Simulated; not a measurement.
# CH2Si (triplet): one geometry, many settings at distance Si1–H3 = 3.262 Å, part 2 of 2

Gaussian basis; the settings change from run to run. The steps go on from the part before.

### Step 6. BCCD(T) on UHF/def2-mTZVP

File in.yaml:

```yaml
crystal:
  periodic: [false, false, false]
  atoms:
    - {symbol: Si, position_ang: [0.000000, -0.034415, 0.452813]}
    - {symbol: C, position_ang: [0.000000, -0.034415, -1.367443]}
    - {symbol: H, position_ang: [0.000000, 2.615933, 2.354471]}
    - {symbol: H, position_ang: [0.000000, -1.246904, 1.322789]}
basis:
  gaussian: {orbitals: def2-mTZVP}
magnetization: {spin_polarized: true, initial_magnetization: 2}
correlation: {method: bccd_t, electrons: outside_noble_gas, diis_vectors: 12}
```

The run is started by

```sh
> dft run in.yaml --threads 1 --pin off --events-out ev --progress --plain --max-ram 2393MiB
```

The program printed:

```text
Functional definition: HF
  name "HF"
  cite "Fock, Z. Phys. 61, 126 (1930) doi:10.1007/BF01340294"
  parent pbe
  exchange = exact_x
  correlation = 0
428 factors; integrals over basis functions are off by at most 1.5e-3 eV
mean field evaluation 1: about -8912.8261 eV, gradient 1.1e1 eV
mean field evaluation 2: about -8912.8549 eV, gradient 1.1e1 eV
mean field evaluation 4: about -8915.4681 eV, gradient 4.4e0 eV
mean field evaluation 8: about -8916.3030 eV, gradient 4.4e-1 eV
mean field evaluation 16: about -8916.3348 eV, gradient 2.5e-6 eV
mean field evaluation 32: about -8916.5397 eV, gradient 4.1e-6 eV
mean field evaluation 64: about -8916.4748 eV, gradient 1.7e-5 eV
mean field evaluation 96: about -8916.3345 eV, gradient 3.0e-2 eV
mean field evaluation 128: about -8916.0036 eV, gradient 7.1e-6 eV
mean field evaluation 160: about -8914.5466 eV, gradient 1.4e-3 eV
mean field evaluation 192: about -8915.6860 eV, gradient 2.4e0 eV
mean field evaluation 224: about -8916.4705 eV, gradient 3.2e-1 eV
mean field evaluation 256: about -8917.2128 eV, gradient 1.6e-6 eV
mean field evaluation 288: about -8908.5066 eV, gradient 1.4e1 eV
mean field evaluation 320: about -8915.2591 eV, gradient 1.0e0 eV
mean field evaluation 352: about -8914.5462 eV, gradient 5.9e-2 eV
mean field evaluation 384: about -8915.4781 eV, gradient 1.1e0 eV
mean field evaluation 416: about -8915.2910 eV, gradient 5.5e-2 eV
mean field evaluation 448: about -8915.2895 eV, gradient 4.7e-2 eV
mean field evaluation 480: about -8915.4290 eV, gradient 1.0e-1 eV
mean field evaluation 512: about -8916.1923 eV, gradient 2.8e0 eV
mean field evaluation 544: about -8916.5396 eV, gradient 2.7e-2 eV
mean field evaluation 576: about -8916.5395 eV, gradient 3.4e-2 eV
mean field evaluation 608: about -8914.5887 eV, gradient 4.5e-3 eV
mean field evaluation 640: about -8916.1178 eV, gradient 1.5e-1 eV
mean field evaluation 672: about -8916.1195 eV, gradient 4.6e-1 eV
mean field evaluation 704: about -8913.3615 eV, gradient 1.1e1 eV
mean field evaluation 736: about -8916.1530 eV, gradient 1.1e-1 eV
mean field evaluation 768: about -8916.1548 eV, gradient 5.3e-2 eV
mean field evaluation 800: about -8916.0726 eV, gradient 3.4e-1 eV
mean field evaluation 832: about -8916.4767 eV, gradient 1.7e0 eV
mean field evaluation 864: about -8916.0918 eV, gradient 3.5e-1 eV
mean field evaluation 896: about -8916.0084 eV, gradient 3.9e-1 eV
mean field evaluation 928: about -8915.9975 eV, gradient 2.2e0 eV
mean field evaluation 960: about -8916.0508 eV, gradient 3.4e-2 eV
mean field evaluation 992: about -8916.0588 eV, gradient 2.6e-3 eV
mean field evaluation 1024: about -8914.0502 eV, gradient 1.1e1 eV
mean field evaluation 1056: about -8910.1914 eV, gradient 1.4e1 eV
mean field evaluation 1088: about -8913.5676 eV, gradient 1.1e1 eV
mean field evaluation 1120: about -8916.2000 eV, gradient 3.6e-2 eV
mean field evaluation 1152: about -8916.4185 eV, gradient 3.2e-1 eV
mean field -8917.21284071 eV, -327.7015275921 hartree, gradient 1.6e-6 eV, S^2 3.518271; 25 other end points of the search recorded, 0 dependent functions left out
determinant -8917.21284071 eV, -327.7015275921 hartree, with singles and doubles -8921.61793130 eV, -327.8634116855 hartree
determinant -8916.64426889 eV, -327.6806329631 hartree, with singles and doubles -8921.01832562 eV, -327.8413765831 hartree
determinant -8916.53974587 eV, -327.6767918130 hartree, with singles and doubles -8921.55198083 eV, -327.8609880502 hartree
determinant -8916.50620442 eV, -327.6755591876 hartree, with singles and doubles -8921.51844324 eV, -327.8597555666 hartree
determinant -8916.47479332 eV, -327.6744048507 hartree, with singles and doubles -8921.18477805 eV, -327.8474935972 hartree
determinant -8916.33475364 eV, -327.6692584876 hartree, with singles and doubles -8921.50486725 eV, -327.8592566584 hartree
determinant -8916.20003460 eV, -327.6643076540 hartree, with singles and doubles -8921.65513777 eV, -327.8647789979 hartree
determinant -8916.15534286 eV, -327.6626652631 hartree, with singles and doubles -8920.99893032 eV, -327.8406638190 hartree
determinant -8916.05129827 eV, -327.6588416946 hartree, with singles and doubles -8921.33893720 eV, -327.8531588415 hartree
determinant -8916.00363563 eV, -327.6570901251 hartree, with singles and doubles -8921.41099399 eV, -327.8558068796 hartree
determinant -8915.43359760 eV, -327.6361416139 hartree, with singles and doubles -8920.41289004 eV, -327.8191272359 hartree
determinant -8914.58874364 eV, -327.6050938037 hartree, with singles and doubles -8919.35190568 eV, -327.7801367798 hartree
determinant -8914.54655674 eV, -327.6035434636 hartree, with singles and doubles -8919.63009121 eV, -327.7903599094 hartree
determinant -8917.21284071 eV, -327.7015275921 hartree, with singles and doubles -8921.76837670 eV, -327.8689404518 hartree
determinant -8916.53974587 eV, -327.6767918130 hartree, with singles and doubles -8921.79492686 eV, -327.8699161523 hartree
determinant -8916.50620442 eV, -327.6755591876 hartree, with singles and doubles -8921.65180149 eV, -327.8646563920 hartree
determinant -8916.47479332 eV, -327.6744048507 hartree, with singles and doubles -8921.21254544 eV, -327.8485140300 hartree
determinant -8916.33475364 eV, -327.6692584876 hartree, with singles and doubles -8921.57425798 eV, -327.8618067205 hartree
determinant -8916.20003460 eV, -327.6643076540 hartree, with singles and doubles -8921.80725840 eV, -327.8703693282 hartree
determinant -8916.05129827 eV, -327.6588416946 hartree, with singles and doubles -8921.51205248 eV, -327.8595207104 hartree
determinant -8916.00363563 eV, -327.6570901251 hartree, with singles and doubles -8921.53015717 eV, -327.8601860457 hartree
6 core orbitals not correlated: weight in the atoms' cores, before any rotation towards them, 1.000 or more for the frozen orbitals, at most 0.000 for the correlated occupied ones
reference -8917.21284071 eV, -327.7015275921 hartree; 6, 4 occupied and 35, 37 virtual orbitals, 428 factors
second order -3.27330633 eV of doubles, -0.00000000 eV of singles
cycle   1  -4.60115606 eV  change   -4.6e-2 eV  update   9.1e-2
cycle   2  -4.59219984 eV  change    9.0e-3 eV  update   2.8e-2
cycle   3  -4.53904875 eV  change    5.3e-2 eV  update   2.1e-2
cycle   4  -4.52315415 eV  change    1.6e-2 eV  update   1.5e-2
cycle   5  -4.51951082 eV  change    3.6e-3 eV  update   1.1e-2
cycle   6  -4.52244579 eV  change   -2.9e-3 eV  update   8.0e-3
cycle   7  -4.52717311 eV  change   -4.7e-3 eV  update   6.3e-3
cycle   8  -4.52565383 eV  change    1.5e-3 eV  update   4.8e-3
cycle   9  -4.52360741 eV  change    2.0e-3 eV  update   3.2e-3
cycle  10  -4.51919834 eV  change    4.4e-3 eV  update   2.2e-3
cycle  11  -4.51643769 eV  change    2.8e-3 eV  update   1.4e-3
cycle  12  -4.51603792 eV  change    4.0e-4 eV  update   7.7e-4
cycle  13  -4.51520523 eV  change    8.3e-4 eV  update   3.7e-4
cycle  14  -4.51535207 eV  change   -1.5e-4 eV  update   1.9e-4
cycle  15  -4.51506732 eV  change    2.8e-4 eV  update   1.1e-4
cycle  16  -4.51490408 eV  change    1.6e-4 eV  update   6.1e-5
cycle  17  -4.51506533 eV  change   -1.6e-4 eV  update   4.0e-5
cycle  18  -4.51528787 eV  change   -2.2e-4 eV  update   2.3e-5
cycle  19  -4.51522827 eV  change    6.0e-5 eV  update   1.4e-5
cycle  20  -4.51518414 eV  change    4.4e-5 eV  update   8.6e-6
cycle  21  -4.51521235 eV  change   -2.8e-5 eV  update   6.1e-6
cycle  22  -4.51519636 eV  change    1.6e-5 eV  update   4.5e-6
cycle  23  -4.51518763 eV  change    8.7e-6 eV  update   3.0e-6
perturbative correction -0.51851993 eV, -0.0190552561 hartree
Total energy: -8922.24654827 eV, -327.8865129331 hartree
```

It took 39 s on 1 thread of Arm Neoverse N1, shared host.

From the report: ⟨S²⟩ of the determinant 3.518 (pure triplet: 2.00); correlation -5.0337 eV; largest double amplitude 0.15. The determinant is far from a pure spin state, so its energy mixes those of several spin states (harmless only where they are near-degenerate, as at dissociation).

### Step 7. All runs side by side

 † marks a result that the program doubts.

| level | correlated | functions | energy (eV) | time |
| --- | --- | --- | --- | --- |
| CASSCF(4,5)/def2-SVP |  | 42 | -8913.2393 | 6.5 s |
| CCSD(T)/def2-SVP (on PBE orbitals) † | all | 42 | -8919.0213 | 60 s |
| BCCD(T)/6-31G* (on r2SCAN orbitals, relativity set) | outside noble gas | 38 | -8936.5445 | 51 s |
| BCCD/cc-pVDZ (on B3LYP orbitals) † | outside noble gas | 42 | -8921.8243 | 25 s |
| BCCD(T) on UHF/def2-mTZVP | outside noble gas | 47 | -8922.2465 | 39 s |

### Step 8. What came out

What follows sums up all 2 parts.

| quantity | value |
| --- | --- |
| runs | 5 |
| quickest | CASSCF(4,5)/def2-SVP, 6.5 s |
| slowest | CCSD(T)/def2-SVP (on PBE orbitals) †, 60 s |

**Reading.** Total energies in different bases, with other cores or another treatment of relativity can't be set against each other. CCSD(T)/def2-SVP (on PBE orbitals) † took 9 times as long as CASSCF(4,5)/def2-SVP; the jobs differ in more than the method.
